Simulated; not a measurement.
1T (CdI2-type) HfS2, treated with PBE0 (PAW).

Run with plane-wave cutoff 500 eV, 12×12×4 k mesh (along the axes of the cell as run), gaussian smearing 0.02 eV, scalar-relativistic PAW data made under PBE.

Cell (relaxed with r²SCAN):

```
HfS2
1.0
    1.82368    -3.15871     0.00000
    1.82368     3.15871     0.00000
    0.00000     0.00000     6.13013
Hf S
1 2
Cartesian
  0.00000   0.00000   0.00000
  1.82368   1.05290   1.43272
  1.82368  -1.05290   4.69741
```

Task: Estimate the band gap that the calculation returns.

Result: 
band gap: 2.74 eV (on the SCF k mesh)

Measured, for comparison: band gap 1.8 eV (temperature not stated, no zero-point or thermal correction, fundamental, indirect, our sources range from 1.80 to 1.96; as tabulated in Rybak et al. (2022), arXiv:2210.12074).

Note: the cell comes from a level without a dispersion term, which matters for the spacing of layers, chains or molecules; cell and atoms aren't relaxed at this level (largest force component 0.02 eV/Å, pressure 0.3 GPa); the cell has widely spaced layers and the level no dispersion term, so their spacing and the moduli can rest on weak binding.

Spin–orbit coupling is not included.

Static lattice: no zero-point or thermal effects.

The program is an electronic-structure code.
